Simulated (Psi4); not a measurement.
**CH5N (methylamine): a chain of runs**

Wanted: a geometry optimisation (M06-2X/3-21G), then the harmonic vibrations, then the energy (MP2/def2-TZVPP) of CH5N (methylamine). 

The results are computed with Psi4 1.11.

**The experiment to reproduce.**

NIST CCCBDB quotes, for the gas: dipole moment 1.31 D.

The results are compared with them further down.

## (1) The structure to begin with

CH5N: 7 atoms, total charge 0, spin state singlet. SMILES: `CN`. The shape is that of a PBE0-D4/def2-TZVP optimisation. The run starts from this shape.

Bond lengths: C1–N2 1.453 Å, C1–H3 1.100 Å, C1–H4 1.092 Å, C1–H5 1.092 Å, N2–H6 1.012 Å, N2–H7 1.012 Å. Angles: C1–N2–H6 110.6°, C1–N2–H7 110.6°, N2–C1–H3 115.4°, N2–C1–H4 109.4°, N2–C1–H5 109.4°, H6–N2–H7 106.7°, H3–C1–H4 107.7°, H3–C1–H5 107.7°, H4–C1–H5 106.9°.

## (2) A structure relaxation at M06-2X/3-21G (density fitting) (run 1)

Input file job.dat:

```
memory 1.6 GB

molecule {
  0 1
  C     -0.89535224    -0.26153810    -0.53195790
  N      1.51480446     0.73869394     0.32219830
  H     -1.86024640    -1.52387515     0.80785792
  H     -0.61831839    -1.30523383    -2.29129293
  H     -2.17412991     1.30258822    -0.95525656
  H      2.73632343    -0.68143524     0.70581271
  H      1.29691904     1.73061118     1.94244948
  units bohr
}

set basis 3-21G
set reference rks
set geom_maxiter 60

optimize('m06-2x')
```

Launch:

```sh
$ psi4 -i job.dat -o job.out -n 1
```

job.out:

```text
[...]
  Running in c1 symmetry.
[...]
  Nuclear repulsion =   42.140878610050962
[...]
  Multiplicity = 1
[...]
  Nalpha       = 9
  Nbeta        = 9
[...]
    Number of basis functions: 28
[...]
   @DF-RKS iter   1:   -95.15852082517735   -3.42125e-01   1.71495e-02 ADIIS/DIIS
[...]
   @DF-RKS iter   7:   -95.26622491426244   -1.84741e-13   8.31498e-10 DIIS
[...]
    Orbital Energies [Eh]
    ---------------------
    Doubly Occupied:
       1A    -14.646435     2A    -10.497151     3A     -0.962958
       4A     -0.740703     5A     -0.550593     6A     -0.493263
       7A     -0.459797     8A     -0.424715     9A     -0.267346
[...]
  @DF-RKS Final Energy:   -95.26622491426244
   => Energetics <=
    Nuclear Repulsion Energy =             41.6626301405415020
    One-Electron Energy =                -210.1895790911231074
    Two-Electron Energy =                  80.0672667197574555
    DFT Exchange-Correlation Energy =      -6.8065426834382770
    Empirical Dispersion Energy =           0.0000000000000000
    VV10 Nonlocal Energy =                  0.0000000000000000
    Total Energy =                        -95.2662249142624376
[...]
 Multipole Moments:
 ------------------------------------------------------------------------------------
     Multipole            Electronic (a.u.)      Nuclear  (a.u.)        Total (a.u.)
 ------------------------------------------------------------------------------------
 L = 1.  Multiply by 2.5417464519 to convert [e a0] to [Debye]
 Dipole X            :          0.8764612           -1.0439381           -0.1674770
 Dipole Y            :          0.3766047           -0.7001657           -0.3235610
 Dipole Z            :          0.2855619            0.1508223            0.4363842
 Magnitude           :                                                    0.5684817
[...]
  -Total Gradient:
     Atom            X                  Y                   Z
    ------   -----------------  -----------------  -----------------
       1       -0.000167106243    -0.000073078897    -0.000052250460
       2        0.000099768966     0.000041237387     0.000035831740
       3       -0.000038820879     0.000003767482    -0.000052436943
       4        0.000007748340     0.000021354310    -0.000002601910
       5        0.000018962776     0.000002363039    -0.000012405571
       6       -0.000074533868    -0.000053710192     0.000065346241
       7       -0.000056600684    -0.000083721872     0.000050008055
[...]
```

The script printed:

```text
Optimizer: Optimization complete!
```

Wall time 23 s (1 thread of Intel Xeon Platinum 8223CL at 3.00GHz (Skylake/Cascade Lake), shared host); peak memory 0.55 GiB.

Steps, from the record of the run:

```tsv
step	energy from the first frame kept (eV)	largest force (eV/Å)
0	0.0000	0.9029
1	-0.0330	0.1856
2	-0.0354	0.0688
3	-0.0355	0.0102
4	-0.0355	0.0098
```

After the run. Bond lengths: C1–N2 1.476 Å, C1–H3 1.102 Å, C1–H4 1.093 Å, C1–H5 1.093 Å, N2–H6 1.021 Å, N2–H7 1.021 Å. Angles: C1–N2–H6 112.7°, C1–N2–H7 112.7°, N2–C1–H3 115.8°, N2–C1–H4 108.8°, N2–C1–H5 108.8°, H6–N2–H7 110.3°, H3–C1–H4 107.9°, H3–C1–H5 107.9°, H4–C1–H5 107.3°.

## (3) The harmonic vibrations at M06-2X/3-21G (density fitting) (run 2)

Input file calc.py:

```python
import psi4

psi4.set_memory('1600 MB')
psi4.set_num_threads(1)
psi4.core.set_output_file('run.log', False)

mol = psi4.geometry("""
0 1
C
N 1 1.476388
H 1 1.102278 2 115.76383
H 1 1.093195 3 107.94398 2 122.14395
H 1 1.093195 4 107.32247 3 -116.11846
H 2 1.021207 1 112.73119 5 -175.46632
H 2 1.021207 6 110.28776 1 126.97956
symmetry c1
""")

psi4.set_options({
    'basis': '3-21G',
    't': 298.15,
    'rotational_symmetry_number': 1,
})

e = psi4.frequencies('M06-2X')
print('E =', round(e, 9))
for k in ('ZPVE', 'ENTHALPY', 'GIBBS FREE ENERGY'):
    print(f'{k}: {psi4.variable(k):.8f} Eh')
```

Launch:

```sh
$ python calc.py
```

run.log:

```text
[...]
  Running in c1 symmetry.
[...]
  Nuclear repulsion =   41.662637327188882
[...]
  Multiplicity = 1
[...]
  Nalpha       = 9
  Nbeta        = 9
[...]
    Number of basis functions: 28
[...]
   @DF-RKS iter   1:   -95.16336175018996   -4.00381e-01   1.68538e-02 DIIS/ADIIS
[...]
   @DF-RKS iter   9:   -95.26622350998305   -1.87015e-11   8.56194e-09 DIIS
[...]
  @DF-RKS Final Energy:   -95.26622350998305
   => Energetics <=
    Nuclear Repulsion Energy =             41.6626319578044431
    One-Electron Energy =                -210.1895802687831178
    Two-Electron Energy =                  80.0672672660795541
    DFT Exchange-Correlation Energy =      -6.8065424650839406
    Empirical Dispersion Energy =           0.0000000000000000
    VV10 Nonlocal Energy =                  0.0000000000000000
    Total Energy =                        -95.2662235099830497
[...]
  -Total Gradient:
     Atom            X                  Y                   Z
    ------   -----------------  -----------------  -----------------
       1        0.000248217216     0.000011672208    -0.000188203978
       2        0.000693299300    -0.000000893596     0.000112456429
       3        0.000003684158    -0.000042332755    -0.000049899205
       4        0.000006098699    -0.000017650821     0.000041511089
       5       -0.000017658504    -0.000010468697    -0.000014798231
       6       -0.000447214073     0.000330543150     0.000337853832
       7       -0.000486399284    -0.000148516465    -0.000463530275
[...]
  ==> Harmonic Vibrational Analysis <==
[...]
  Freq [cm^-1]                 314.0185            676.0913            990.4240
[...]
  IR activ [km/mol]            54.9779             253.3227             0.6133
[...]
  Freq [cm^-1]                1076.2360           1175.0573           1362.1658
[...]
  IR activ [km/mol]             3.6753              6.9908              0.4157
[...]
  Freq [cm^-1]                1509.9190           1575.3039           1596.8116
[...]
  IR activ [km/mol]             1.1751             11.8587              2.7632
[...]
  Freq [cm^-1]                1728.2868           3004.9250           3113.6918
[...]
  IR activ [km/mol]            20.0481             81.8708             30.5408
[...]
  Freq [cm^-1]                3152.0810           3470.5881           3573.4334
[...]
  IR activ [km/mol]            24.3960              0.1989              0.1802
[...]
  Total E_0, Enthalpy at 0 [K]                                                          -95.20170941 [Eh]
[...]
  Total H, Enthalpy at  298.15 [K]                                                      -95.19730083 [Eh]
[...]
```

Standard output:

```text
Warning: used thermodynamics relations inappropriate for low-frequency modes: ['314.0185']
E = -95.266224916
ZPVE: 0.06451550 Eh
ENTHALPY: -95.19730083 Eh
GIBBS FREE ENERGY: -95.22466109 Eh
```

Wall time 2.9 min (1 thread of Intel Xeon Platinum 8223CL at 3.00GHz (Skylake/Cascade Lake), shared host); peak memory 0.53 GiB.

## (4) The energy at MP2/def2-TZVPP (density fitting, density fitting for correlation) (run 3)

Input file job.in:

```
memory 1600 mb

molecule geom {
  0 1
  C
  N 1 R2
  H 1 R3 2 A3
  H 1 R4 3 A4 2 D4
  H 1 R5 4 A5 3 D5
  H 2 R6 1 A6 5 D6
  H 2 R7 6 A7 1 D7

  R2 = 1.476388
  R3 = 1.102278
  A3 = 115.76383
  R4 = 1.093195
  A4 = 107.94398
  D4 = 122.14395
  R5 = 1.093195
  A5 = 107.32247
  D5 = -116.11846
  R6 = 1.021207
  A6 = 112.73119
  D6 = -175.46632
  R7 = 1.021207
  A7 = 110.28776
  D7 = 126.97956
}

set globals {
  basis def2-TZVPP
  num_frozen_docc 2
}

e = energy("mp2")
print_variables()
```

Launch:

```sh
$ psi4 -n 1 job.in job.out
```

job.out:

```text
[...]
  Running in c1 symmetry.
[...]
  Nuclear repulsion =   41.662637327188882
[...]
  Multiplicity = 1
[...]
  Nalpha       = 9
  Nbeta        = 9
[...]
    Number of basis functions: 132
[...]
   @DF-RHF iter   1:   -95.15519768978828   -5.53810e-01   3.29050e-03 DIIS/ADIIS
[...]
   @DF-RHF iter  11:   -95.25531900756812   -5.95435e-12   2.85126e-09 DIIS
[...]
    Orbital Energies [Eh]
    ---------------------
    Doubly Occupied:
       1A    -15.536175     2A    -11.242455     3A     -1.156202
       4A     -0.892711     5A     -0.659418     6A     -0.595328
       7A     -0.554143     8A     -0.517979     9A     -0.382765
[...]
  @DF-RHF Final Energy:   -95.25531900756812
   => Energetics <=
    Nuclear Repulsion Energy =             41.6626373271888824
    One-Electron Energy =                -210.7615577367450612
    Two-Electron Energy =                  73.8436014019880531
    Total Energy =                        -95.2553190075681186
[...]
 Multipole Moments:
 ------------------------------------------------------------------------------------
     Multipole            Electronic (a.u.)      Nuclear  (a.u.)        Total (a.u.)
 ------------------------------------------------------------------------------------
 L = 1.  Multiply by 2.5417464519 to convert [e a0] to [Debye]
 Dipole X            :          0.0000022           -0.0000052           -0.0000030
 Dipole Y            :         -0.1343197            0.6008829            0.4665632
 Dipole Z            :          1.0011345           -1.1143297           -0.1131952
 Magnitude           :                                                    0.4800983
[...]
```

Wall time 2.7 s (1 thread of Intel Xeon Platinum 8223CL at 3.00GHz (Skylake/Cascade Lake), shared host); peak memory 0.24 GiB.

## (5) Outcome

```
                                                                      quantity             value
                                  run 1, M06-2X/3-21G: total energy at the end      -95.26622 Eh
                                            run 1, M06-2X/3-21G: dipole moment            1.44 D
                                              run 1, M06-2X/3-21G: HOMO energy          -7.27 eV
                                              run 1, M06-2X/3-21G: LUMO energy           4.50 eV
                                            run 1, M06-2X/3-21G: HOMO–LUMO gap          11.78 eV
                               run 2, M06-2X/3-21G: lowest harmonic wavenumber          314 cm⁻¹
                              run 2, M06-2X/3-21G: highest harmonic wavenumber         3573 cm⁻¹
                                        run 2, M06-2X/3-21G: zero-point energy      169.4 kJ/mol
run 2, M06-2X/3-21G: ideal-gas entropy at 298.15 K (symmetry number 1 as used)  57.6 cal/(mol K)
                                           run 3, MP2/def2-TZVPP: total energy      -95.65920 Eh
                    run 3, MP2/def2-TZVPP: HOMO energy (Hartree–Fock orbitals)         -10.42 eV
                    run 3, MP2/def2-TZVPP: LUMO energy (Hartree–Fock orbitals)           3.68 eV
                  run 3, MP2/def2-TZVPP: HOMO–LUMO gap (Hartree–Fock orbitals)          14.09 eV
            run 3, MP2/def2-TZVPP: correlation energy (2 core orbitals frozen)        -403.9 mEh
```

The optimisation (run 1, M06-2X/3-21G) took 5 steps and changed the energy by -0.035 eV. All 15 modes (run 2, M06-2X/3-21G) are real, so the shape is a minimum at this level. At M06-2X/3-21G: The measured dipole moment is 1.31 D (NIST CCCBDB); the computed value is 0.13 D (10 %) too high.
